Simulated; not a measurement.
Ti2Ga in space group P6_3/mmc (No. 194; Ti on 2d, Ti on 2a, Ga on 2c), PBE (plane waves, PAW), all energies at zero smearing, with the estimated change up to a 700 eV cutoff added, with one set of potentials and settings (totals compare only within such a set). Cell of 6 atoms (4 Ti, 2 Ga): -17567.137 eV.

```json
[
 {"element": "Ti", "reference phase": "P6/mmm, 3 atoms in the cell", "E (eV/atom)": "-2499.6739"},
 {"element": "Ga", "reference phase": "Cmce, 4 atoms in the cell", "E (eV/atom)": "-3783.0209"}
]
```

Formation energy per atom, worked out: (-17567.137 − 4×(-2499.6739) − 2×(-3783.0209))/6 = -0.400 eV/atom (-39 kJ per mol of atoms), at 0 K, without zero-point energy or fitted corrections.

Measured, for comparison: ΔH_f (eV/atom) -0.40 [room temperature; 298 K; as given in Amanda Wang, Ryan Kingsbury, Matthew McDermott et al., Scientific Reports (2021), doi:10.1038/s41598-021-94550-5] against -0.40. The calculation is for a static lattice.

The first step of the workflow began from a Materials Project structure, measured or hypothetical; the Crystallography Open Database files this formula in space group No. 194, but the cells were not matched. Its standing as an ambient phase is unchecked. Symmetry was held in the PBE relaxation; whether a distortion lowers the energy is not shown. The run is not spin-polarised. The references are the lowest solids computed at this level, not always the standard phases.

Potentials: the later of the program's two PAW sets.
